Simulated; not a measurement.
# MgBH (singlet): trial inputs and their diagnosis at distance B1–H3 = 3.361 Å

3 inputs are run for MgBH (singlet) as typed; the log has to tell whether the result can be used and what must change.

The runs use an electronic-structure code, Gaussian basis; the settings change from run to run.

22 further runs of the same task are left out: 6 for a known fault of the program, 13 that didn't finish, 3 set aside as unsound or not needed. Runs told in other sessions of the task aren't counted.

## Step 1: The geometry

The geometry derives from a PBE0/def2-TZVP stationary point (not a proven minimum). One bond is set to the value named and the two fragments are kept rigid.

3 atoms, charge 0, spin multiplicity 1.

Atoms are counted from 1 here; the program's logs count them from 0.

Bond lengths: B1–Mg2 2.396 Å.

As a file:

```xyz
3

B     0.0000   -0.2447    1.5680
Mg    0.0000   -0.0097   -0.8160
H     0.0000    2.8583    2.8593
```

## Step 2: Input 1

Input file in.yaml:

```yaml
crystal:
  periodic: [false, false, false]
  atoms:
    - {symbol: B, position_ang: [0.000000, -0.244719, 1.568021]}
    - {symbol: Mg, position_ang: [0.000000, -0.009683, -0.816042]}
    - {symbol: H, position_ang: [0.000000, 2.858320, 2.859325]}
basis:
  gaussian: {orbitals: def2-SVP}
magnetization: {spin_polarized: false, initial_magnetization: 8}
correlation: {method: mp2, electrons: outside_noble_gas}
scf: {lower_state_search: off}
output: {forces: true}
```

Run with:

```bash
dft run in.yaml --threads 1 --pin off --events-out ev --progress --plain --max-ram 2393MiB
```

Standard output:

```text
Functional definition: HF
  name "HF"
  cite "Fock, Z. Phys. 61, 126 (1930) doi:10.1007/BF01340294"
  parent pbe
  exchange = exact_x
  correlation = 0
these checks for a lower state are left out or cut short: starts, cluster_reference, orbital_swaps, neighbouring_geometries, increment
342 factors; integrals over basis functions are off by at most 3.1e-4 eV
mean field evaluation 1: about -6050.9216 eV, gradient 1.3e1 eV
mean field evaluation 2: about -6051.0174 eV, gradient 1.3e1 eV
mean field evaluation 4: about -6053.9580 eV, gradient 1.3e0 eV
mean field evaluation 8: about -6054.0086 eV, gradient 3.7e-2 eV
mean field evaluation 16: about -6054.0081 eV, gradient 1.8e-1 eV
mean field evaluation 32: about -6054.0100 eV, gradient 1.1e-2 eV
mean field -6054.01036652 eV, -222.4807774139 hartree, gradient 2.3e-10 eV, S^2 20.000000; 1 other end points of the search recorded, 0 dependent functions left out
reference -6054.01036652 eV, -222.4807774139 hartree; 13, 5 occupied and 24, 32 virtual orbitals, 342 factors
second order -0.80371064 eV of doubles, -0.00165420 eV of singles
the calculation of the forces begins
Total energy: -6054.81573136 eV, -222.5103740261 hartree
Atom 0 at     0.000000    -0.244719     1.568021 Å, force     0.000000    -0.072988    -0.313947 eV/Å
Atom 1 at     0.000000    -0.009683    -0.816042 Å, force    -0.000000    -0.021600     0.279132 eV/Å
Atom 2 at     0.000000     2.858320     2.859325 Å, force     0.000000     0.094588     0.034815 eV/Å
Dipole moment:    -0.000000     0.048786    -0.464838 e Å
Checks for a lower state left out: starts, cluster_reference, orbital_swaps, neighbouring_geometries, increment
```

It took 0.84 s on 1 thread of Intel Xeon at 2.60GHz, shared host.

**Diagnosis.** The run converged, which proves nothing about the input. Far too many unpaired electrons are asked for. Its energy belongs to the state of multiplicity 9, not to the singlet that was meant. Fix: set initial_magnetization to that of the wanted state.

## Step 3: Input 2

Input file in.yaml:

```yaml
crystal:
  periodic: [false, false, false]
  atoms:
    - {symbol: B, position_ang: [0.000000, -0.244719, 1.568021]}
    - {symbol: Mg, position_ang: [0.000000, -0.009683, -0.816042]}
    - {symbol: H, position_ang: [0.000000, 2.858320, 2.859325]}
basis:
  gaussian: {orbitals: 6-31G}
correlation: {active_space: {window: {electrons: 2, orbitals: 2}, places: [1, 2]}}
accuracy: high
```

The command is unchanged.

Standard output:

```text
Error: invalid value for `correlation.active_space`: name one of window, places and ras
```

Run time: 0.03 s. Hardware: 1 thread of Intel Xeon at 2.60GHz, shared host.

Diagnosis: The run was refused. The active space is defined twice. To mend it, keep one definition.

## Step 4: Input 3

Input file in.yaml:

```yaml
crystal:
  periodic: [false, false, false]
  atoms:
    - {symbol: B, position_ang: [0.000000, -0.462445, 2.963089]}
    - {symbol: Mg, position_ang: [0.000000, -0.018298, -1.542075]}
    - {symbol: H, position_ang: [0.000000, 5.401367, 5.403266]}
basis:
  gaussian: {orbitals: STO-3G}
correlation: {active_space: {ras: {orbitals: [9, 0, 6], electrons: 18, max_holes: 3, max_particles: 3}, fixed_orbitals: true}}
scf: {lower_state_search: light}
output: {forces: true}
```

Same command.

Standard output (excerpt; [...] marks lines left out):

```text
Functional definition: HF
  name "HF"
  cite "Fock, Z. Phys. 61, 126 (1930) doi:10.1007/BF01340294"
  parent pbe
[...]
150 factors; integrals over basis functions are off by at most 5.8e-5 eV
[...]
mean field -6023.23271330 eV, -221.3497195200 hartree, gradient 1.3e-8 eV, S^2 0.000000; 4 other end points of the search recorded, 0 dependent functions left out
reference -6023.23271330 eV, -221.3497195200 hartree; 9, 9 occupied and 6, 6 virtual orbitals, 150 factors
state -6032.21508536 eV, -221.6798156046 hartree
[...]
Total energy: -6032.21508536 eV, -221.6798156046 hartree
Atom 0 at     0.000000    -0.462445     2.963089 Å, force    -0.000000     0.010864     0.008159 eV/Å
Atom 1 at     0.000000    -0.018298    -1.542075 Å, force     0.000000    -0.000092    -0.004054 eV/Å
Atom 2 at     0.000000     5.401367     5.403266 Å, force    -0.000000    -0.010772    -0.004105 eV/Å
Dipole moment:    -0.000000    -0.266470    -0.079685 e Å
```

It took 0.9 s on 1 thread of Intel Xeon at 2.60GHz, shared host.

Diagnosis: The run converged, which proves nothing about the input. The coordinates are scaled by the bohr-ångström factor. The shortest distance is 4.53 Å, against 2.40 Å in the geometry of step 1. Its energy belongs to another geometry. Fix: restore the coordinates in ångström.

## Step 5: How the runs ended

```csv
input,level,ended,cause,time
1,MP2 on ROHF/def2-SVP,converged,far too many unpaired electrons are asked for,0.84 s
2,"CASSCF(2,2)/6-31G",refused,the active space is defined twice,0.03 s
3,CISDT/STO-3G,converged,the coordinates are scaled by the bohr-ångström factor,0.9 s
```

2 converged, 1 refused. The input that converges on a wrong geometry or spin is the dangerous one: no error points at it, so geometry and ⟨S²⟩ have to be checked.
